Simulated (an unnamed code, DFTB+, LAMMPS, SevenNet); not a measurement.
Ladder of methods for the elastic constant C13 of α-quartz (SiO2)

Reference value: 11.8 GPa (measured, 298 K, not corrected to a static lattice, C14's sign depends on the axes; as tabulated in Xie et al. (2023), arXiv:2212.00284).

```csv
level (code),value (GPa),cell (Å³/atom)
"ionic model pedone2006 (rigid ions, LAMMPS)",11.8,12.68
"ionic model sierka1997 (shell model, LAMMPS)",28.7,12.62
"ionic model teter-deng-du (rigid ions, LAMMPS)",3.47,13.50
DFTB Si–O set cp2k-nonscc-sid (DFTB+),1.80,12.29
SevenNet-0,13.3,13.37
PBEsol (unnamed code),…,12.84
```

Problem. Some entries are withheld; supply them.

Solution. 
- PBEsol (unnamed code), value (GPa): 7.88

Differences against the reference: ionic model pedone2006 0.0 %, ionic model sierka1997 +143 %, ionic model teter-deng-du -71 %, DFTB Si–O set cp2k-nonscc-sid -85 %, SevenNet-0 +12.7 %, PBEsol -33 %.

Leaving aside ionic model pedone2006 (such potentials are often fitted to it), ionic model sierka1997 (such potentials are often fitted to it), ionic model teter-deng-du (such potentials are often fitted to it): The reference is not for a static lattice or low temperature, so close values are not ranked against it. Off by more than 25 %, or 35 % on the side where a correction would as a rule narrow the miss (bounds picked here): DFTB Si–O set cp2k-nonscc-sid (-85 %), PBEsol (-33 %).

The measured value isn't corrected to a static lattice, so vibrations enter the comparison.  DFTB Si–O set cp2k-nonscc-sid: this tight-binding set is not self-consistent in the charges. Each level is taken at its own relaxed cell. The unnamed code's density-functional and Hartree–Fock values are scalar-relativistic unless marked +SOC, with PAW data made under PBE.

Empirical potentials (ionic model pedone2006, ionic model sierka1997, ionic model teter-deng-du) are fitted to chosen data: where that held the value shown, agreement is built in, and what lay outside the fit can be far off. Machine-learned potentials (SevenNet-0) are trained on DFT data: a solid inside that data is no test of them.

Differences are worked out from the printed values.
